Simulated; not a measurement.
NiCl2 in space group R-3m (No. 166; Ni on 3a, Cl on 6c), DFT-r²SCAN with PAW potentials, all energies at zero smearing, with the estimated change up to a 700 eV cutoff added, with one set of potentials and settings (totals compare only within such a set). Cell of 3 atoms (1 Ni, 2 Cl): -8015.549 eV.

```json
[
 {"element": "Ni", "reference phase": "Fm-3m, 1 atoms in the cell, spin-polarised", "E (eV/atom)": "-5845.2912"},
 {"element": "Cl", "reference phase": "Cmce, 4 atoms in the cell", "E (eV/atom)": "-1083.6259"}
]
```

Formation energy per atom, worked out: (-8015.549 − 1×(-5845.2912) − 2×(-1083.6259))/3 = -1.002 eV/atom (-97 kJ per mol of atoms), at 0 K, without zero-point energy or fitted corrections.

Measured, for comparison: ΔH_f (eV/atom) -1.05 [room temperature; 298 K; as given in Amanda Wang, Ryan Kingsbury, Matthew McDermott et al., Scientific Reports (2021), doi:10.1038/s41598-021-94550-5] against -1.00. The calculation is for a static lattice.

The first step of the workflow began from a Materials Project structure, measured or hypothetical; the Crystallography Open Database files this formula in space group No. 166, but the cells were not matched. Its standing as an ambient phase is unchecked. The cell was relaxed with r²SCAN under the symmetry of its start; whether a distortion lowers the energy is not shown. Magnetic state: ferromagnetic, chosen from 4 collinear starts compared on coarse meshes (ties went to the first, and starts can fall back to one state), not a proven ground state. Other orbital occupations within this spin state were not tried. No Hubbard U is applied. A crystal of weakly bound layers computed without a dispersion correction: the cell and the soft elastic constants depend strongly on that. The references are the lowest solids computed at this level, not always the standard phases (solids in place of the gases).

Potentials: the later of the program's two PAW sets.
